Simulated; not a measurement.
# Lattice constant a of some bcc solids

Method: RPBE (PAW). References are measured values corrected to a static lattice.

Values in Å.

| solid | reference | RPBE | error (%) |
|---|---|---|---|
| bcc Ta | 3.299 | ? | ? |
| bcc K | 5.212 | 5.439 | +4.36 |
| bcc V | 3.021 | 3.021 | 0.00 |
| bcc Cs | 6.039 | 6.410 | +6.14 |
| bcc Na | 4.214 | 4.289 | +1.78 |
| bcc W | 3.16 | 3.197 | +1.17 |
| bcc Fe | 2.853 | 2.861 | +0.28 |

Problem. Estimate the withheld RPBE value.

Solution. The errors of the other rows run from 0.00 % to +6.14 %, with a median of +1.48 %; carried to the reference 3.299 it gives 3.348 Å. The run gives 3.339 Å (+1.21 %); the row was picked among those where that median comes within half of the row's own error. Over these 7 solids the mean error is +2.13 %, the mean absolute error 2.13 % (median 1.21 %), and the worst case bcc Cs at +6.14 %; the value is above the reference in 6 of 7 cases.

All these references are brought to a static lattice.

Spin–orbit coupling is left out, also for the solids with elements from indium on (bcc Ta, bcc Cs, bcc W); its size isn't shown.

Differences are worked out from the printed values.

Caveats: the program's density-functional and Hartree–Fock values are scalar-relativistic unless marked +SOC, with PAW data made under PBE.

The program's runs of these crystals have no spin polarisation, but for bcc Fe.

Density-functional runs with spin start from parallel moments for bcc Fe.

Not in this set, of the bcc solids with a reference value in our tables and a result at some level: 6 for no value at RPBE (not run, a failed fit, an unstable or unbound cell, or a value held back for tests); 3 for a high-temperature or high-pressure phase (bcc Ti, bcc Tl, bcc Zr). These can be a level's worst cases. Layered and molecular crystals are counted apart. The metals Ce to Yb are counted apart.

References as tabulated in Mejia-Rodriguez and Trickey (2018), arXiv:1807.09216; Csonka et al. (2009), arXiv:0903.4037.
